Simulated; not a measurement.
# AlP (triplet): the correlation ladder at distance Al1–P2 = 2.002 Å, 6-31G

Aim: climb from Hartree-Fock through coupled cluster and multireference methods for AlP (triplet) at one geometry and basis, and see what each rung misses.

Program: an electronic-structure code, Gaussian basis. Level of theory: 6-31G, core rule «outside noble gas», up to 10 orbitals frozen. These are calculated values, not measurements.

The runs, in order: UHF; CCSD(T) on ROHF; CCSD(T) on UHF; BCCD(T) on ROHF; CISD; CCSDT(Q) on ROHF; CCSDT(Q) on UHF; CISDTQ; CCSDTQ on ROHF; CCSDTQ on UHF; CASSCF and MRCISD+Q, 4 electrons in 4 orbitals; CASSCF and NEVPT2, 4 electrons in 4 orbitals; CASSCF and MRCISD+Q, 8 electrons in 8 orbitals; CASSCF and NEVPT2, 8 electrons in 8 orbitals; Full CI.

19 further runs of the same task are left out: 1 for a known fault of the program, 11 that didn't finish, 7 set aside as unsound or not needed.

## (1) What is computed

The geometry derives from a PBE0/def2-TZVP stationary point (not a proven minimum). One bond is set to the value named and the two fragments are kept rigid.

2 atoms, charge 0, spin multiplicity 3.

Atoms are counted from 1 here; the program's logs count them from 0.

Bond lengths: Al1–P2 2.002 Å.

In the tables R marks a restricted open-shell determinant and U an unrestricted one; 'pair' is the active space of 4 electrons in 4 orbitals; 'valence' is the active space of 8 electrons in 8 orbitals; energies count from the table's Hartree-Fock row.

## (2) UHF

Contents of in.yaml:

```yaml
crystal:
  periodic: [false, false, false]
  atoms:
    - {symbol: Al, position_ang: [0.000000, 0.000000, 0.000000]}
    - {symbol: P, position_ang: [0.000000, 0.000000, 2.002000]}
basis:
  gaussian: {orbitals: 6-31G}
magnetization: {spin_polarized: true, initial_magnetization: 2}
hamiltonian: {xc: hf}
output: {orbitals: {seedname: orbitals}}
```

The run is started by

```sh
$ dft run in.yaml --threads 1 --pin off --events-out ev --progress --plain --max-ram 2393MiB
```

What it wrote:

```text
Functional definition: HF
  name "HF"
  cite "Fock, Z. Phys. 61, 126 (1930) doi:10.1007/BF01340294"
  parent pbe
  exchange = exact_x
  correlation = 0
278 factors; integrals over basis functions are off by at most 1.1e-4 eV
mean field evaluation 1: about -15850.1704 eV, gradient 7.8e0 eV
mean field evaluation 2: about -15850.1748 eV, gradient 7.8e0 eV
mean field evaluation 4: about -15850.9254 eV, gradient 1.0e0 eV
mean field evaluation 8: about -15850.9579 eV, gradient 1.9e-2 eV
mean field evaluation 16: about -15850.9579 eV, gradient 1.4e-5 eV
mean field evaluation 32: about -15850.1870 eV, gradient 4.0e0 eV
mean field evaluation 64: about -15850.5153 eV, gradient 2.1e0 eV
mean field evaluation 96: about -15850.7820 eV, gradient 3.3e0 eV
mean field evaluation 128: about -15850.5485 eV, gradient 9.9e-2 eV
mean field evaluation 160: about -15843.9621 eV, gradient 7.5e0 eV
mean field evaluation 192: about -15850.4513 eV, gradient 3.0e0 eV
mean field -15850.95792441 eV, -582.5119595570 hartree, gradient 1.5e-5 eV, S^2 2.029088; 8 other end points of the search recorded, 0 dependent functions left out
reference -15850.95792441 eV, -582.5119595570 hartree; 15, 13 occupied and 11, 13 virtual orbitals, 278 factors
Total energy: -15850.95792441 eV, -582.5119595570 hartree
```

Run time: 0.57 s. Hardware: 1 thread of Arm Neoverse V1, shared host.

From the report: ⟨S²⟩ of the determinant 2.029 (pure triplet: 2.00).

## (3) CCSD(T) on ROHF

Contents of in.yaml:

```yaml
crystal:
  periodic: [false, false, false]
  atoms:
    - {symbol: Al, position_ang: [0.000000, 0.000000, 0.000000]}
    - {symbol: P, position_ang: [0.000000, 0.000000, 2.002000]}
basis:
  gaussian: {orbitals: 6-31G}
magnetization: {spin_polarized: false, initial_magnetization: 2}
correlation: {method: ccsd_t, electrons: outside_noble_gas}
output: {forces: true}
```

Launched as before.

What it wrote (excerpt; [...] marks lines left out):

```text
Functional definition: HF
  name "HF"
  cite "Fock, Z. Phys. 61, 126 (1930) doi:10.1007/BF01340294"
  parent pbe
[...]
278 factors; integrals over basis functions are off by at most 1.1e-4 eV
[...]
mean field -15850.84816990 eV, -582.5079261529 hartree, gradient 1.3e-6 eV, S^2 2.000000; 11 other end points of the search recorded, 0 dependent functions left out
[...]
determinant -15850.84816990 eV, -582.5079261529 hartree, with singles and doubles -15853.20904160 eV, -582.5946865879 hartree
determinant -15850.49356703 eV, -582.4948947381 hartree, with singles and doubles -15852.37434918 eV, -582.5640122071 hartree
determinant -15848.78817643 eV, -582.4322227895 hartree, with singles and doubles -15851.35835170 eV, -582.5266749882 hartree
determinant -15847.46074643 eV, -582.3834406365 hartree, with singles and doubles -15850.07781907 eV, -582.4796162822 hartree
10 core orbitals not correlated: weight in the atoms' cores, before any rotation towards them, 1.000 or more for the frozen orbitals, at most 0.000 for the correlated occupied ones
reference -15850.84816990 eV, -582.5079261529 hartree; 5, 3 occupied and 11, 13 virtual orbitals, 278 factors
second order -1.87921505 eV of doubles, -0.05181071 eV of singles
cycle   1  -2.36142616 eV  change   -5.5e-4 eV  update   1.5e-3
[...]
cycle  11  -2.36227292 eV  change    6.5e-8 eV  update   4.1e-7
perturbative correction -0.10208944 eV, -0.0037517176 hartree
[...]
Total energy: -15853.31253225 eV, -582.5984897991 hartree
Atom 0 at     0.000000     0.000000     0.000000 Å, force    -0.000000     0.000000    -6.300955 eV/Å
Atom 1 at     0.000000     0.000000     2.002000 Å, force    -0.000000    -0.000000     6.300955 eV/Å
Dipole moment:     0.000000    -0.000000    -0.427798 e Å
```

It took 1.4 s on 1 thread of Arm Neoverse V1, shared host.

From the report: correlation -2.4644 eV; T1 0.040; largest double amplitude 0.09.

## (4) CCSD(T) on UHF

Edit in.yaml of step 3 so:

```diff
@@ -7,3 +7,3 @@
   gaussian: {orbitals: 6-31G}
-magnetization: {spin_polarized: false, initial_magnetization: 2}
+magnetization: {spin_polarized: true, initial_magnetization: 2}
 correlation: {method: ccsd_t, electrons: outside_noble_gas}
```

Launched as before.

What it wrote (excerpt; [...] marks lines left out):

```text
Functional definition: HF
  name "HF"
  cite "Fock, Z. Phys. 61, 126 (1930) doi:10.1007/BF01340294"
  parent pbe
[...]
278 factors; integrals over basis functions are off by at most 1.1e-4 eV
[...]
mean field -15850.95792441 eV, -582.5119595571 hartree, gradient 2.4e-6 eV, S^2 2.029087; 19 other end points of the search recorded, 0 dependent functions left out
determinant -15850.95792441 eV, -582.5119595571 hartree, with singles and doubles -15853.21941962 eV, -582.5950679730 hartree
determinant -15850.54708264 eV, -582.4968614002 hartree, with singles and doubles -15852.37514532 eV, -582.5640414647 hartree
determinant -15848.91891394 eV, -582.4370273043 hartree, with singles and doubles -15851.33817050 eV, -582.5259333430 hartree
determinant -15848.47789724 eV, -582.4208202396 hartree, with singles and doubles -15849.78805662 eV, -582.4689677086 hartree
determinant -15848.05233781 eV, -582.4051812187 hartree, with singles and doubles -15849.68358632 eV, -582.4651284960 hartree
10 core orbitals not correlated: weight in the atoms' cores, before any rotation towards them, 1.000 or more for the frozen orbitals, at most 0.000 for the correlated occupied ones
reference -15850.95792441 eV, -582.5119595571 hartree; 5, 3 occupied and 11, 13 virtual orbitals, 278 factors
second order -1.76383257 eV of doubles, -0.00000000 eV of singles
cycle   1  -2.26145338 eV  change    4.2e-5 eV  update   1.6e-3
[...]
cycle  12  -2.26197162 eV  change    4.2e-8 eV  update   1.3e-7
perturbative correction -0.09038330 eV, -0.0033215251 hartree
[...]
Total energy: -15853.31027934 eV, -582.5984070060 hartree
Atom 0 at     0.000000     0.000000     0.000000 Å, force    -0.000000     0.000000    -6.286755 eV/Å
Atom 1 at     0.000000     0.000000     2.002000 Å, force     0.000000    -0.000000     6.286755 eV/Å
Dipole moment:    -0.000000     0.000000    -0.431287 e Å
```

It took 2.5 s on 1 thread of Arm Neoverse V1, shared host.

From the report: ⟨S²⟩ of the determinant 2.029 (pure triplet: 2.00); correlation -2.3524 eV; T1 0.035; largest double amplitude 0.09.

## (5) BCCD(T) on ROHF

Contents of in.yaml:

```yaml
crystal:
  periodic: [false, false, false]
  atoms:
    - {symbol: Al, position_ang: [0.000000, 0.000000, 0.000000]}
    - {symbol: P, position_ang: [0.000000, 0.000000, 2.002000]}
basis:
  gaussian: {orbitals: 6-31G}
magnetization: {spin_polarized: false, initial_magnetization: 2}
correlation: {method: bccd_t, electrons: outside_noble_gas}
```

The command is unchanged.

What it wrote (excerpt; [...] marks lines left out):

```text
Functional definition: HF
  name "HF"
  cite "Fock, Z. Phys. 61, 126 (1930) doi:10.1007/BF01340294"
  parent pbe
[...]
278 factors; integrals over basis functions are off by at most 1.1e-4 eV
[...]
mean field -15850.84816990 eV, -582.5079261529 hartree, gradient 1.3e-6 eV, S^2 2.000000; 11 other end points of the search recorded, 0 dependent functions left out
[...]
determinant -15850.84816990 eV, -582.5079261529 hartree, with singles and doubles -15853.20904160 eV, -582.5946865879 hartree
determinant -15850.49356703 eV, -582.4948947381 hartree, with singles and doubles -15852.37434918 eV, -582.5640122071 hartree
determinant -15848.78817643 eV, -582.4322227895 hartree, with singles and doubles -15851.35835170 eV, -582.5266749882 hartree
determinant -15847.46074643 eV, -582.3834406365 hartree, with singles and doubles -15850.07781907 eV, -582.4796162822 hartree
10 core orbitals not correlated: weight in the atoms' cores, before any rotation towards them, 1.000 or more for the frozen orbitals, at most 0.000 for the correlated occupied ones
reference -15850.84816990 eV, -582.5079261529 hartree; 5, 3 occupied and 11, 13 virtual orbitals, 278 factors
second order -1.87921505 eV of doubles, -0.05181071 eV of singles
cycle   1  -2.35053876 eV  change    1.0e-2 eV  update   3.3e-2
[...]
cycle  12  -2.34278988 eV  change    3.5e-6 eV  update   2.7e-6
perturbative correction -0.11541171 eV, -0.0042413023 hartree
Total energy: -15853.30637150 eV, -582.5982633954 hartree
```

Wall time 1.6 s (1 thread of Arm Neoverse V1, shared host).

From the report: correlation -2.4582 eV; largest double amplitude 0.09.

## (6) CISD

Edit in.yaml of step 5 so:

```diff
@@ -8,2 +8,2 @@
 magnetization: {spin_polarized: false, initial_magnetization: 2}
-correlation: {method: bccd_t, electrons: outside_noble_gas}
+correlation: {active_space: {ras: {orbitals: [3, 2, 11], electrons: 8, max_holes: 2, max_particles: 2}, fixed_orbitals: true}}
```

Same command.

What it wrote:

```text
Functional definition: HF
  name "HF"
  cite "Fock, Z. Phys. 61, 126 (1930) doi:10.1007/BF01340294"
  parent pbe
  exchange = exact_x
  correlation = 0
278 factors; integrals over basis functions are off by at most 1.1e-4 eV
mean field evaluation 1: about -15850.1950 eV, gradient 8.8e0 eV
mean field evaluation 2: about -15850.1989 eV, gradient 8.8e0 eV
mean field evaluation 4: about -15850.8034 eV, gradient 1.3e0 eV
mean field evaluation 8: about -15850.8419 eV, gradient 2.2e-1 eV
mean field evaluation 16: about -15850.8482 eV, gradient 1.3e-6 eV
mean field evaluation 32: about -15850.5043 eV, gradient 2.3e-1 eV
mean field evaluation 64: about -15850.4936 eV, gradient 2.7e-3 eV
mean field -15850.84816990 eV, -582.5079261529 hartree, gradient 1.3e-6 eV, S^2 2.000000; 9 other end points of the search recorded, 0 dependent functions left out
reference -15850.84816990 eV, -582.5079261529 hartree; 15, 13 occupied and 11, 13 virtual orbitals, 278 factors
state -15853.13329865 eV, -582.5919030857 hartree
Total energy: -15853.13329865 eV, -582.5919030857 hartree
```

Wall time 1.1 s (1 thread of Arm Neoverse V1, shared host).

From the report: 2,762 determinants.

## (7) CCSDT(Q) on ROHF

Edit in.yaml of step 6 so:

```diff
@@ -8,2 +8,2 @@
 magnetization: {spin_polarized: false, initial_magnetization: 2}
-correlation: {active_space: {ras: {orbitals: [3, 2, 11], electrons: 8, max_holes: 2, max_particles: 2}, fixed_orbitals: true}}
+correlation: {method: ccsdt_q, electrons: outside_noble_gas}
```

The command is unchanged.

What it wrote (excerpt; [...] marks lines left out):

```text
Functional definition: HF
  name "HF"
  cite "Fock, Z. Phys. 61, 126 (1930) doi:10.1007/BF01340294"
  parent pbe
[...]
496 factors; integrals over basis functions are off by at most 7.5e-8 eV
[...]
mean field -15850.84827888 eV, -582.5079301579 hartree, gradient 1.2e-6 eV, S^2 2.000000; 11 other end points of the search recorded, 0 dependent functions left out
[...]
determinant -15850.84827888 eV, -582.5079301579 hartree, with singles and doubles -15853.20914432 eV, -582.5946903626 hartree
determinant -15850.49366819 eV, -582.4948984556 hartree, with singles and doubles -15852.37445180 eV, -582.5640159783 hartree
determinant -15848.78831107 eV, -582.4322277374 hartree, with singles and doubles -15851.35847393 eV, -582.5266794803 hartree
determinant -15847.46087111 eV, -582.3834452185 hartree, with singles and doubles -15850.07794745 eV, -582.4796210002 hartree
10 core orbitals not correlated: weight in the atoms' cores, before any rotation towards them, 1.000 or more for the frozen orbitals, at most 0.000 for the correlated occupied ones
reference -15850.84827888 eV, -582.5079301579 hartree; 5, 3 occupied and 11, 13 virtual orbitals, 496 factors
second order -1.87923131 eV of doubles, -0.05180990 eV of singles
cycle   1  -2.12852933 eV  change   -2.0e-1 eV  update   1.1e-1
[...]
cycle  20  -2.48940686 eV  change   -2.6e-7 eV  update   5.2e-7
perturbative correction -0.00170379 eV, -0.0000626132 hartree
Total energy: -15853.33938953 eV, -582.5994767860 hartree
```

It took 4.6 s on 1 thread of Arm Neoverse V1, shared host.

From the report: correlation -2.4911 eV; T1 0.036; largest double amplitude 0.10.

## (8) CCSDT(Q) on UHF

Edit in.yaml of step 7 so:

```diff
@@ -7,3 +7,3 @@
   gaussian: {orbitals: 6-31G}
-magnetization: {spin_polarized: false, initial_magnetization: 2}
+magnetization: {spin_polarized: true, initial_magnetization: 2}
 correlation: {method: ccsdt_q, electrons: outside_noble_gas}
```

Same command.

What it wrote (excerpt; [...] marks lines left out):

```text
Functional definition: HF
  name "HF"
  cite "Fock, Z. Phys. 61, 126 (1930) doi:10.1007/BF01340294"
  parent pbe
[...]
496 factors; integrals over basis functions are off by at most 7.5e-8 eV
[...]
mean field -15850.95803099 eV, -582.5119634736 hartree, gradient 2.6e-6 eV, S^2 2.029085; 19 other end points of the search recorded, 0 dependent functions left out
determinant -15850.95803099 eV, -582.5119634736 hartree, with singles and doubles -15853.21952211 eV, -582.5950717394 hartree
determinant -15850.54718347 eV, -582.4968651057 hartree, with singles and doubles -15852.37524826 eV, -582.5640452475 hartree
determinant -15848.91906351 eV, -582.4370328007 hartree, with singles and doubles -15851.33829213 eV, -582.5259378129 hartree
determinant -15848.47802437 eV, -582.4208249113 hartree, with singles and doubles -15849.78817919 eV, -582.4689722128 hartree
determinant -15848.05246345 eV, -582.4051858358 hartree, with singles and doubles -15849.68371615 eV, -582.4651332671 hartree
10 core orbitals not correlated: weight in the atoms' cores, before any rotation towards them, 1.000 or more for the frozen orbitals, at most 0.000 for the correlated occupied ones
reference -15850.95803099 eV, -582.5119634736 hartree; 5, 3 occupied and 11, 13 virtual orbitals, 496 factors
second order -1.76385260 eV of doubles, -0.00000000 eV of singles
cycle   1  -2.01343183 eV  change   -2.5e-1 eV  update   1.0e-1
[...]
cycle  20  -2.38023615 eV  change    2.3e-7 eV  update   4.6e-7
perturbative correction -0.00490179 eV, -0.0001801375 hartree
Total energy: -15853.34316893 eV, -582.5996156763 hartree
```

It took 5.5 s on 1 thread of Arm Neoverse V1, shared host.

From the report: ⟨S²⟩ of the determinant 2.029 (pure triplet: 2.00); correlation -2.3851 eV; T1 0.033; largest double amplitude 0.10.

## (9) CISDTQ

Contents of in.yaml:

```yaml
crystal:
  periodic: [false, false, false]
  atoms:
    - {symbol: Al, position_ang: [0.000000, 0.000000, 0.000000]}
    - {symbol: P, position_ang: [0.000000, 0.000000, 2.002000]}
basis:
  gaussian: {orbitals: 6-31G}
magnetization: {spin_polarized: false, initial_magnetization: 2}
correlation: {active_space: {ras: {orbitals: [3, 2, 11], electrons: 8, max_holes: 4, max_particles: 4}, fixed_orbitals: true}}
```

Same command.

What it wrote:

```text
Functional definition: HF
  name "HF"
  cite "Fock, Z. Phys. 61, 126 (1930) doi:10.1007/BF01340294"
  parent pbe
  exchange = exact_x
  correlation = 0
278 factors; integrals over basis functions are off by at most 1.1e-4 eV
mean field evaluation 1: about -15850.1950 eV, gradient 8.8e0 eV
mean field evaluation 2: about -15850.1989 eV, gradient 8.8e0 eV
mean field evaluation 4: about -15850.8034 eV, gradient 1.3e0 eV
mean field evaluation 8: about -15850.8419 eV, gradient 2.2e-1 eV
mean field evaluation 16: about -15850.8482 eV, gradient 1.3e-6 eV
mean field evaluation 32: about -15850.5043 eV, gradient 2.3e-1 eV
mean field evaluation 64: about -15850.4936 eV, gradient 2.7e-3 eV
mean field -15850.84816990 eV, -582.5079261529 hartree, gradient 1.3e-6 eV, S^2 2.000000; 9 other end points of the search recorded, 0 dependent functions left out
reference -15850.84816990 eV, -582.5079261529 hartree; 15, 13 occupied and 11, 13 virtual orbitals, 278 factors
state -15853.33655785 eV, -582.5993727234 hartree
Total energy: -15853.33655785 eV, -582.5993727234 hartree
```

Wall time 3.2 s (1 thread of Arm Neoverse V1, shared host).

From the report: 142,600 determinants.

## (10) CCSDTQ on ROHF

Edit in.yaml of step 9 so:

```diff
@@ -8,2 +8,2 @@
 magnetization: {spin_polarized: false, initial_magnetization: 2}
-correlation: {active_space: {ras: {orbitals: [3, 2, 11], electrons: 8, max_holes: 4, max_particles: 4}, fixed_orbitals: true}}
+correlation: {method: ccsdtq, electrons: outside_noble_gas}
```

The command is unchanged.

What it wrote (excerpt; [...] marks lines left out):

```text
Functional definition: HF
  name "HF"
  cite "Fock, Z. Phys. 61, 126 (1930) doi:10.1007/BF01340294"
  parent pbe
[...]
496 factors; integrals over basis functions are off by at most 7.5e-8 eV
[...]
mean field -15850.84827888 eV, -582.5079301579 hartree, gradient 1.2e-6 eV, S^2 2.000000; 11 other end points of the search recorded, 0 dependent functions left out
[...]
determinant -15850.84827888 eV, -582.5079301579 hartree, with singles and doubles -15853.20914432 eV, -582.5946903626 hartree
determinant -15850.49366819 eV, -582.4948984556 hartree, with singles and doubles -15852.37445180 eV, -582.5640159783 hartree
determinant -15848.78831107 eV, -582.4322277374 hartree, with singles and doubles -15851.35847393 eV, -582.5266794803 hartree
determinant -15847.46087111 eV, -582.3834452185 hartree, with singles and doubles -15850.07794745 eV, -582.4796210002 hartree
10 core orbitals not correlated: weight in the atoms' cores, before any rotation towards them, 1.000 or more for the frozen orbitals, at most 0.000 for the correlated occupied ones
reference -15850.84827888 eV, -582.5079301579 hartree; 5, 3 occupied and 11, 13 virtual orbitals, 496 factors
second order -1.87923131 eV of doubles, -0.05180990 eV of singles
cycle   1  -2.12852933 eV  change   -2.0e-1 eV  update   1.1e-1
[...]
cycle  22  -2.49337761 eV  change   -1.8e-7 eV  update   6.1e-7
Total energy: -15853.34165649 eV, -582.5995600950 hartree
```

Wall time 29 s (1 thread of Arm Neoverse V1, shared host).

From the report: correlation -2.4934 eV; T1 0.035; largest double amplitude 0.10.

## (11) CCSDTQ on UHF

Edit in.yaml of step 10 so:

```diff
@@ -7,3 +7,3 @@
   gaussian: {orbitals: 6-31G}
-magnetization: {spin_polarized: false, initial_magnetization: 2}
+magnetization: {spin_polarized: true, initial_magnetization: 2}
 correlation: {method: ccsdtq, electrons: outside_noble_gas}
```

Launched as before.

What it wrote (excerpt; [...] marks lines left out):

```text
Functional definition: HF
  name "HF"
  cite "Fock, Z. Phys. 61, 126 (1930) doi:10.1007/BF01340294"
  parent pbe
[...]
496 factors; integrals over basis functions are off by at most 7.5e-8 eV
[...]
mean field -15850.95803099 eV, -582.5119634736 hartree, gradient 2.6e-6 eV, S^2 2.029085; 19 other end points of the search recorded, 0 dependent functions left out
determinant -15850.95803099 eV, -582.5119634736 hartree, with singles and doubles -15853.21952211 eV, -582.5950717394 hartree
determinant -15850.54718347 eV, -582.4968651057 hartree, with singles and doubles -15852.37524826 eV, -582.5640452475 hartree
determinant -15848.91906351 eV, -582.4370328007 hartree, with singles and doubles -15851.33829213 eV, -582.5259378129 hartree
determinant -15848.47802437 eV, -582.4208249113 hartree, with singles and doubles -15849.78817919 eV, -582.4689722128 hartree
determinant -15848.05246345 eV, -582.4051858358 hartree, with singles and doubles -15849.68371615 eV, -582.4651332671 hartree
10 core orbitals not correlated: weight in the atoms' cores, before any rotation towards them, 1.000 or more for the frozen orbitals, at most 0.000 for the correlated occupied ones
reference -15850.95803099 eV, -582.5119634736 hartree; 5, 3 occupied and 11, 13 virtual orbitals, 496 factors
second order -1.76385260 eV of doubles, -0.00000000 eV of singles
cycle   1  -2.01343183 eV  change   -2.5e-1 eV  update   1.0e-1
[...]
cycle  21  -2.38384492 eV  change   -8.1e-7 eV  update   8.3e-7
Total energy: -15853.34187591 eV, -582.5995681585 hartree
```

It took 29 s on 1 thread of Arm Neoverse V1, shared host.

From the report: ⟨S²⟩ of the determinant 2.029 (pure triplet: 2.00); correlation -2.3838 eV; T1 0.032; largest double amplitude 0.10.

(Continued in part 2 of 2.)
